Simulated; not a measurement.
# BNH₂ (triplet): one geometry, many settings at a displaced geometry (v2)

What do other methods and options give for BNH₂ (triplet) at this geometry, and how long do they take?

Program: an electronic-structure code, Gaussian basis. Level of theory: the settings change from run to run. These are calculated values, not measurements.

24 further runs of the same task are left out: 3 for a known fault of the program, 11 that didn't finish, 10 set aside as unsound or not needed. Runs told in other sessions of the task aren't counted.

### Step 1. What is computed

The geometry is a PBE0/def2-TZVP stationary point (not a proven minimum) with its atoms shifted at random (size 0.100 Å).

4 atoms, charge 0, spin multiplicity 3.

Atoms are counted from 1 here; the program's logs count them from 0.

Bond lengths: B1–N2 1.366 Å, N2–H3 1.047 Å, N2–H4 0.948 Å. Angles: B1–N2–H3 121.9°, B1–N2–H4 124.3°, H3–N2–H4 109.4°.

### Step 2. HF (ROHF)/cc-pVDZ

Input file in.yaml:

```yaml
crystal:
  periodic: [false, false, false]
  atoms:
    - {symbol: B, position_ang: [0.089570, -0.000488, 0.851856]}
    - {symbol: N, position_ang: [-0.075304, 0.007886, -0.504007]}
    - {symbol: H, position_ang: [0.001316, -0.865488, -1.075610]}
    - {symbol: H, position_ang: [0.084425, 0.761142, -1.057396]}
basis:
  gaussian: {orbitals: cc-pVDZ}
magnetization: {spin_polarized: false, initial_magnetization: 2}
hamiltonian: {xc: hf}
output: {forces: true, orbitals: {seedname: orbitals}}
```

Started as:

```console
dft run in.yaml --threads 1 --pin off --events-out ev --progress --plain --max-ram 2393MiB
```

What it wrote:

```text
Functional definition: HF
  name "HF"
  cite "Fock, Z. Phys. 61, 126 (1930) doi:10.1007/BF01340294"
  parent pbe
  exchange = exact_x
  correlation = 0
354 factors; integrals over basis functions are off by at most 1.3e-3 eV
mean field evaluation 1: about -2180.0454 eV, gradient 2.3e1 eV
mean field evaluation 2: about -2180.0459 eV, gradient 2.3e1 eV
mean field evaluation 4: about -2182.2917 eV, gradient 3.0e0 eV
mean field evaluation 8: about -2182.3401 eV, gradient 1.8e-4 eV
mean field evaluation 16: about -2181.9946 eV, gradient 1.7e0 eV
mean field evaluation 32: about -2181.8359 eV, gradient 2.3e0 eV
mean field -2182.34009416 eV, -80.1995192172 hartree, gradient 2.4e-5 eV, S^2 2.000000; 0 other end points of the search recorded, 0 dependent functions left out
the calculation of the forces begins
reference -2182.34009416 eV, -80.1995192172 hartree; 8, 6 occupied and 30, 32 virtual orbitals, 354 factors
Total energy: -2182.34009416 eV, -80.1995192172 hartree
Atom 0 at     0.089570    -0.000488     0.851856 Å, force    -0.086562     0.051142     0.613162 eV/Å
Atom 1 at    -0.075304     0.007886    -0.504007 Å, force     0.146566    -4.243705    -0.098223 eV/Å
Atom 2 at     0.001316    -0.865488    -1.075610 Å, force    -0.372323     1.407145     1.157848 eV/Å
Atom 3 at     0.084425     0.761142    -1.057396 Å, force     0.312320     2.785418    -1.672788 eV/Å
Dipole moment:     0.071150    -0.022425    -0.380034 e Å
```

It took 0.24 s on 1 thread of Arm Neoverse V1, shared host.

### Step 3. HF (ROHF)/6-31++G**

Changes to in.yaml since step 2:

```diff
@@ -8,5 +8,5 @@
 basis:
-  gaussian: {orbitals: cc-pVDZ}
+  gaussian: {orbitals: "6-31++G**"}
 magnetization: {spin_polarized: false, initial_magnetization: 2}
 hamiltonian: {xc: hf}
-output: {forces: true, orbitals: {seedname: orbitals}}
+output: {orbitals: {seedname: orbitals}}
```

Launched as before.

What it wrote:

```text
Functional definition: HF
  name "HF"
  cite "Fock, Z. Phys. 61, 126 (1930) doi:10.1007/BF01340294"
  parent pbe
  exchange = exact_x
  correlation = 0
584 factors; their error is unknown
mean field evaluation 1: about -2179.1952 eV, gradient 3.0e1 eV
mean field evaluation 2: about -2181.5386 eV, gradient 1.6e1 eV
mean field evaluation 4: about -2182.3239 eV, gradient 6.1e-1 eV
mean field evaluation 8: about -2182.3273 eV, gradient 4.2e-2 eV
mean field evaluation 16: about -2180.1765 eV, gradient 1.0e1 eV
mean field evaluation 32: about -2180.1776 eV, gradient 1.0e1 eV
mean field -2182.35945354 eV, -80.2002306612 hartree, gradient 1.0e-5 eV, S^2 2.000000; 0 other end points of the search recorded, 0 dependent functions left out
reference -2182.35945354 eV, -80.2002306612 hartree; 8, 6 occupied and 42, 44 virtual orbitals, 584 factors
Total energy: -2182.35945354 eV, -80.2002306612 hartree
```

Wall time 0.24 s (1 thread of Arm Neoverse V1, shared host).

### Step 4. CASSCF(6,4)/6-31G

Changes to in.yaml since step 3:

```diff
@@ -8,5 +8,4 @@
 basis:
-  gaussian: {orbitals: "6-31++G**"}
+  gaussian: {orbitals: 6-31G}
 magnetization: {spin_polarized: false, initial_magnetization: 2}
-hamiltonian: {xc: hf}
-output: {orbitals: {seedname: orbitals}}
+correlation: {active_space: {window: {electrons: 6, orbitals: 4}}}
```

The command is unchanged.

What it wrote:

```text
Functional definition: HF
  name "HF"
  cite "Fock, Z. Phys. 61, 126 (1930) doi:10.1007/BF01340294"
  parent pbe
  exchange = exact_x
  correlation = 0
322 factors; integrals over basis functions are off by at most 2.2e-4 eV
mean field evaluation 1: about -2179.3061 eV, gradient 2.2e1 eV
mean field evaluation 2: about -2179.3081 eV, gradient 2.2e1 eV
mean field evaluation 4: about -2181.3296 eV, gradient 2.7e0 eV
mean field evaluation 8: about -2181.3637 eV, gradient 1.8e-4 eV
mean field evaluation 16: about -2181.2376 eV, gradient 1.5e0 eV
mean field -2181.36371855 eV, -80.1636380754 hartree, gradient 1.7e-6 eV, S^2 2.000000; 2 other end points of the search recorded, 0 dependent functions left out
reference -2181.36371855 eV, -80.1636380754 hartree; 8, 6 occupied and 14, 16 virtual orbitals, 322 factors
state -2181.36420959 eV, -80.1636561206 hartree
Total energy: -2181.36420959 eV, -80.1636561206 hartree
```

Wall time 0.39 s (1 thread of Arm Neoverse V1, shared host).

From the report: 16 determinants; active occupations 2.00, 2.00, 1.00, 1.00.

### Step 5. MP2 on UHF/cc-pVDZ

Changes to in.yaml since step 4:

```diff
@@ -8,4 +8,4 @@
 basis:
-  gaussian: {orbitals: 6-31G}
-magnetization: {spin_polarized: false, initial_magnetization: 2}
-correlation: {active_space: {window: {electrons: 6, orbitals: 4}}}
+  gaussian: {orbitals: cc-pVDZ}
+magnetization: {spin_polarized: true, initial_magnetization: 2}
+correlation: {method: mp2, electrons: valence}
```

The command is unchanged.

What it wrote:

```text
Functional definition: HF
  name "HF"
  cite "Fock, Z. Phys. 61, 126 (1930) doi:10.1007/BF01340294"
  parent pbe
  exchange = exact_x
  correlation = 0
354 factors; integrals over basis functions are off by at most 1.3e-3 eV
mean field evaluation 1: about -2179.8755 eV, gradient 1.8e1 eV
mean field evaluation 2: about -2179.8761 eV, gradient 1.8e1 eV
mean field evaluation 4: about -2182.2162 eV, gradient 3.2e0 eV
mean field evaluation 8: about -2182.4049 eV, gradient 3.0e-1 eV
mean field -2182.40872654 eV, -80.2020414106 hartree, gradient 1.1e-6 eV, S^2 2.020333; 0 other end points of the search recorded, 0 dependent functions left out
2 core orbitals not correlated: weight in the atoms' cores, before any rotation towards them, 1.000 or more for the frozen orbitals, at most 0.000 for the correlated occupied ones
reference -2182.40872654 eV, -80.2020414106 hartree; 6, 4 occupied and 30, 32 virtual orbitals, 354 factors
second order -5.72601875 eV of doubles, -0.00000000 eV of singles
Total energy: -2188.13474529 eV, -80.4124687185 hartree
```

Wall time 0.18 s (1 thread of Arm Neoverse V1, shared host).

From the report: ⟨S²⟩ of the determinant 2.020 (pure triplet: 2.00).

### Step 6. CCSD on UHF/cc-pVDZ

Changes to in.yaml since step 5:

```diff
@@ -8,4 +8,6 @@
 basis:
-  gaussian: {orbitals: cc-pVDZ}
+  gaussian: {orbitals: cc-pVDZ, fitting: {mean_field: def2-universal-jkfit}}
 magnetization: {spin_polarized: true, initial_magnetization: 2}
-correlation: {method: mp2, electrons: valence}
+correlation: {method: ccsd, electrons: all}
+accuracy: high
+output: {forces: true}
```

The command is unchanged.

What it wrote, cut to the lines that bear on the results:

```text
Functional definition: HF
  name "HF"
  cite "Fock, Z. Phys. 61, 126 (1930) doi:10.1007/BF01340294"
  parent pbe
[...]
188 factors; integrals over basis functions are off by at most 2.1e-1 eV
[...]
mean field -2182.40825975 eV, -80.2020242562 hartree, gradient 2.4e-8 eV, S^2 2.020337; 1 other end points of the search recorded, 0 dependent functions left out
determinant -2182.40825975 eV, -80.2020242562 hartree, with singles and doubles -2188.73587376 eV, -80.4345597822 hartree
determinant -2180.77982294 eV, -80.1421803075 hartree, with singles and doubles -2186.92969616 eV, -80.3681839795 hartree
reference -2182.40825975 eV, -80.2020242562 hartree; 8, 6 occupied and 30, 32 virtual orbitals, 188 factors
second order -5.83534272 eV of doubles, -0.00000000 eV of singles
cycle   1  -6.32792195 eV  change   -3.1e-4 eV  update   9.2e-4
[...]
cycle  21  -6.32839411 eV  change   2.5e-10 eV  update  7.9e-10
[...]
Total energy: -2188.73665386 eV, -80.4345884502 hartree
Atom 0 at     0.089570    -0.000488     0.851856 Å, force    -0.065020     0.050382     0.974164 eV/Å
Atom 1 at    -0.075304     0.007886    -0.504007 Å, force    -0.037635    -4.141146     0.570567 eV/Å
Atom 2 at     0.001316    -0.865488    -1.075610 Å, force    -0.322597     0.711158     0.637324 eV/Å
Atom 3 at     0.084425     0.761142    -1.057396 Å, force     0.425253     3.379606    -2.182054 eV/Å
Dipole moment:     0.053623    -0.018880    -0.451423 e Å
```

It took 3.5 s on 1 thread of Arm Neoverse V1, shared host.

From the report: ⟨S²⟩ of the determinant 2.020 (pure triplet: 2.00); correlation -6.3284 eV; T1 0.015; largest double amplitude 0.06.

### Step 7. NEVPT4(SD)(6,6)/STO-3G

Input file in.yaml:

```yaml
crystal:
  periodic: [false, false, false]
  atoms:
    - {symbol: B, position_ang: [0.089570, -0.000488, 0.851856]}
    - {symbol: N, position_ang: [-0.075304, 0.007886, -0.504007]}
    - {symbol: H, position_ang: [0.001316, -0.865488, -1.075610]}
    - {symbol: H, position_ang: [0.084425, 0.761142, -1.057396]}
basis:
  gaussian: {orbitals: STO-3G}
magnetization: {spin_polarized: false, initial_magnetization: 2}
correlation: {method: fic_nevpt4_sd, electrons: all, active_space: {window: {electrons: 6, orbitals: 6}}}
```

The command is unchanged.

What it wrote, cut to the lines that bear on the results:

```text
Functional definition: HF
  name "HF"
  cite "Fock, Z. Phys. 61, 126 (1930) doi:10.1007/BF01340294"
  parent pbe
[...]
157 factors; integrals over basis functions are off by at most 5.8e-5 eV
[...]
mean field -2153.05849320 eV, -79.1234402297 hartree, gradient 2.2e-6 eV, S^2 2.000000; 0 other end points of the search recorded, 0 dependent functions left out
reference -2153.05849320 eV, -79.1234402297 hartree; 8, 6 occupied and 4, 6 virtual orbitals, 157 factors
state -2154.04272271 eV, -79.1596099968 hartree
state -2154.04272271 eV, -79.1596099968 hartree; corrected -2155.43113897 eV, -79.2106333534 hartree
state -2153.99280495 eV, -79.1577755531 hartree
state -2153.99280495 eV, -79.1577755531 hartree; corrected -2155.36617305 eV, -79.2082458999 hartree
state -2154.04272271 eV, -79.1596099968 hartree; corrected -2155.43113897 eV, -79.2106333534 hartree
[...]
Total energy: -2155.43113897 eV, -79.2106333534 hartree
```

Wall time 1.6 s (1 thread of Arm Neoverse V1, shared host).

From the report: 400 determinants; active occupations 1.98, 1.96, 1.00, 1.00, 0.04, 0.02.

### Step 8. MRCISD+Q(relaxed)(10,6)/STO-3G

Changes to in.yaml since step 7:

```diff
@@ -10,2 +10,3 @@
 magnetization: {spin_polarized: false, initial_magnetization: 2}
-correlation: {method: fic_nevpt4_sd, electrons: all, active_space: {window: {electrons: 6, orbitals: 6}}}
+hamiltonian: {pseudopotentials: {relativity: none}}
+correlation: {method: fic_mrcisd_q_relaxed, electrons: outside_noble_gas, active_space: {window: {electrons: 10, orbitals: 6}}}
```

Launched as before.

What it wrote, cut to the lines that bear on the results:

```text
Functional definition: HF
  name "HF"
  cite "Fock, Z. Phys. 61, 126 (1930) doi:10.1007/BF01340294"
  parent pbe
[...]
157 factors; integrals over basis functions are off by at most 5.8e-5 eV
[...]
mean field -2153.05849320 eV, -79.1234402297 hartree, gradient 2.2e-6 eV, S^2 2.000000; 0 other end points of the search recorded, 0 dependent functions left out
reference -2153.05849320 eV, -79.1234402297 hartree; 8, 6 occupied and 4, 6 virtual orbitals, 157 factors
state -2153.05882809 eV, -79.1234525365 hartree
contracted CI cycle   1: correlation -0.00000000 eV, -0.0000000000 hartree, residual 1.11e1 eV
contracted CI cycle   2: correlation -2.05213501 eV, -0.0754145708 hartree, residual 2.56e0 eV
contracted CI cycle   3: correlation -2.22819892 eV, -0.0818848000 hartree, residual 9.74e-1 eV
contracted CI cycle   4: correlation -2.25087127 eV, -0.0827179934 hartree, residual 3.69e-1 eV
contracted CI cycle   5: correlation -2.25409636 eV, -0.0828365135 hartree, residual 1.38e-1 eV
contracted CI cycle   6: correlation -2.25454305 eV, -0.0828529289 hartree, residual 4.24e-2 eV
contracted CI cycle   7: correlation -2.25457887 eV, -0.0828542453 hartree, residual 1.54e-2 eV
contracted CI cycle   8: correlation -2.25458414 eV, -0.0828544390 hartree, residual 5.12e-3 eV
contracted CI cycle   9: correlation -2.25458484 eV, -0.0828544645 hartree, residual 2.01e-3 eV
contracted CI cycle  10: correlation -2.25458493 eV, -0.0828544679 hartree, residual 8.22e-4 eV
state -2153.05882809 eV, -79.1234525365 hartree; corrected -2155.44914280 eV, -79.2112949820 hartree
Total energy: -2155.44914280 eV, -79.2112949820 hartree
```

It took 0.27 s on 1 thread of Arm Neoverse V1, shared host.

From the report: 36 determinants; active occupations 2.00, 2.00, 2.00, 2.00, 1.00, 1.00.

### Step 9. CCSD(T) on UHF/def2-SVP

Input file in.yaml:

```yaml
crystal:
  periodic: [false, false, false]
  atoms:
    - {symbol: B, position_ang: [0.089570, -0.000488, 0.851856]}
    - {symbol: N, position_ang: [-0.075304, 0.007886, -0.504007]}
    - {symbol: H, position_ang: [0.001316, -0.865488, -1.075610]}
    - {symbol: H, position_ang: [0.084425, 0.761142, -1.057396]}
basis:
  gaussian: {orbitals: def2-SVP}
magnetization: {spin_polarized: true, initial_magnetization: 2}
correlation: {method: ccsd_t, electrons: all}
accuracy: high
output: {forces: true}
```

Launched as before.

What it wrote, cut to the lines that bear on the results:

```text
Functional definition: HF
  name "HF"
  cite "Fock, Z. Phys. 61, 126 (1930) doi:10.1007/BF01340294"
  parent pbe
[...]
853 factors; integrals over basis functions are off by at most 3.2e-9 eV
[...]
mean field -2180.61358474 eV, -80.1360711663 hartree, gradient 2.6e-8 eV, S^2 2.020815; 1 other end points of the search recorded, 0 dependent functions left out
determinant -2180.61358474 eV, -80.1360711663 hartree, with singles and doubles -2186.95721889 eV, -80.3691954213 hartree
determinant -2178.98845186 eV, -80.0763486344 hartree, with singles and doubles -2185.15022306 eV, -80.3027895496 hartree
reference -2180.61358474 eV, -80.1360711663 hartree; 8, 6 occupied and 30, 32 virtual orbitals, 853 factors
second order -5.86388188 eV of doubles, -0.00000000 eV of singles
cycle   1  -6.34398287 eV  change   -3.5e-4 eV  update   9.1e-4
[...]
cycle  20  -6.34445179 eV  change    1.5e-9 eV  update   1.1e-9
perturbative correction -0.17423600 eV, -0.0064030548 hartree
[...]
Total energy: -2187.13227253 eV, -80.3756285239 hartree
Atom 0 at     0.089570    -0.000488     0.851856 Å, force    -0.093663     0.055176     0.889749 eV/Å
Atom 1 at    -0.075304     0.007886    -0.504007 Å, force     0.034094    -4.144935     0.663479 eV/Å
Atom 2 at     0.001316    -0.865488    -1.075610 Å, force    -0.341885     0.728869     0.629685 eV/Å
Atom 3 at     0.084425     0.761142    -1.057396 Å, force     0.401453     3.360891    -2.182912 eV/Å
Dipole moment:     0.055308    -0.019949    -0.461106 e Å
```

Wall time 10 s (1 thread of Arm Neoverse V1, shared host).

From the report: ⟨S²⟩ of the determinant 2.021 (pure triplet: 2.00); correlation -6.5187 eV; T1 0.015; largest double amplitude 0.05.

### Step 10. HF (UHF)/STO-3G

Changes to in.yaml since step 9:

```diff
@@ -8,6 +8,6 @@
 basis:
-  gaussian: {orbitals: def2-SVP}
+  gaussian: {orbitals: STO-3G}
 magnetization: {spin_polarized: true, initial_magnetization: 2}
-correlation: {method: ccsd_t, electrons: all}
-accuracy: high
-output: {forces: true}
+hamiltonian: {xc: hf, pseudopotentials: {relativity: scalar}}
+scf: {lower_state_search: off}
+output: {orbitals: {seedname: orbitals}}
```

Launched as before.

What it wrote:

```text
Functional definition: HF
  name "HF"
  cite "Fock, Z. Phys. 61, 126 (1930) doi:10.1007/BF01340294"
  parent pbe
  exchange = exact_x
  correlation = 0
these checks for a lower state are left out or cut short: stability, starts, cluster_reference, orbital_swaps, neighbouring_geometries, increment
157 factors; integrals over basis functions are off by at most 5.8e-5 eV
mean field evaluation 1: about -2151.8285 eV, gradient 9.8e0 eV
mean field evaluation 2: about -2151.8848 eV, gradient 9.8e0 eV
mean field evaluation 4: about -2153.7809 eV, gradient 1.6e0 eV
mean field evaluation 8: about -2153.8594 eV, gradient 1.3e-3 eV
mean field -2153.85863306 eV, -79.1528448271 hartree, gradient 2.7e-6 eV, S^2 2.023170; 0 other end points of the search recorded, 0 dependent functions left out
reference -2153.85863306 eV, -79.1528448271 hartree; 8, 6 occupied and 4, 6 virtual orbitals, 157 factors
Total energy: -2153.85863306 eV, -79.1528448271 hartree
Relativity: scalar
Checks for a lower state left out: stability, starts, cluster_reference, orbital_swaps, neighbouring_geometries, increment
```

Wall time 0.06 s (1 thread of Arm Neoverse V1, shared host).

From the report: ⟨S²⟩ of the determinant 2.023 (pure triplet: 2.00).

### Step 11. The runs in one table

Where basis and cores are those of an earlier UCCSDT(Q)/cc-pVDZ run (-2188.8363 eV), and the records show the same count of frozen orbitals and kind of state, the miss against it is given; a blank cell means that this couldn't be shown.

```
                           level         correlated  functions  energy (eV)  from UCCSDT(Q) (meV)    time
               HF (ROHF)/cc-pVDZ                            38   -2182.3401                6496.2  0.24 s
             HF (ROHF)/6-31++G**                            50   -2182.3595                        0.24 s
               CASSCF(6,4)/6-31G                            22   -2181.3642                        0.39 s
              MP2 on UHF/cc-pVDZ            valence         38   -2188.1347                 701.5  0.18 s
             CCSD on UHF/cc-pVDZ                all         38   -2188.7367                         3.5 s
          NEVPT4(SD)(6,6)/STO-3G                all         12   -2155.4311                         1.6 s
  MRCISD+Q(relaxed)(10,6)/STO-3G  outside noble gas         12   -2155.4491                        0.27 s
         CCSD(T) on UHF/def2-SVP                all         38   -2187.1323                          10 s
HF (UHF)/STO-3G (relativity set)                            12   -2153.8586                        0.06 s
```

### Step 12. Results

| quantity | value |
| --- | --- |
| runs | 9 |
| quickest | HF (UHF)/STO-3G (relativity set), 0.06 s |
| slowest | CCSD(T) on UHF/def2-SVP, 10 s |

Total energies in different bases, with other cores or another treatment of relativity can't be set against each other. CCSD(T) on UHF/def2-SVP took 167 times as long as HF (UHF)/STO-3G (relativity set); the jobs differ in more than the method. Hartree-Fock, CASSCF and CASCI lack dynamic correlation by design.
